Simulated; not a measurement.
### Question
BaTe (rock salt, space group No. 225) is relaxed with r²SCAN (plane waves, PAW). What lattice parameters of the conventional cell result?

### Answer
a = 7.063 Å.

### Question
Is it a metal or does it have a gap at this level?

### Answer
A gap of 2.00 eV, indirect.

Measured, for comparison: gap (eV) 3.08 [optical gap; below room temperature; 113 K; as given in M J Lucero, T M Henderson, G E Scuseria, Journal of Physics Condensed Matter (2012), arXiv:1111.4515] against 2.00; a (Å) 7.007 [room temperature; as given in M J Lucero, T M Henderson, G E Scuseria, Journal of Physics Condensed Matter (2012), arXiv:1111.4515] against 7.063. The calculation is for a static lattice.

Space group Fm-3m (rock salt). The r²SCAN relaxation kept the symmetry of its start. Spin–orbit coupling is left out.

Potentials: the later of the program's two PAW sets.
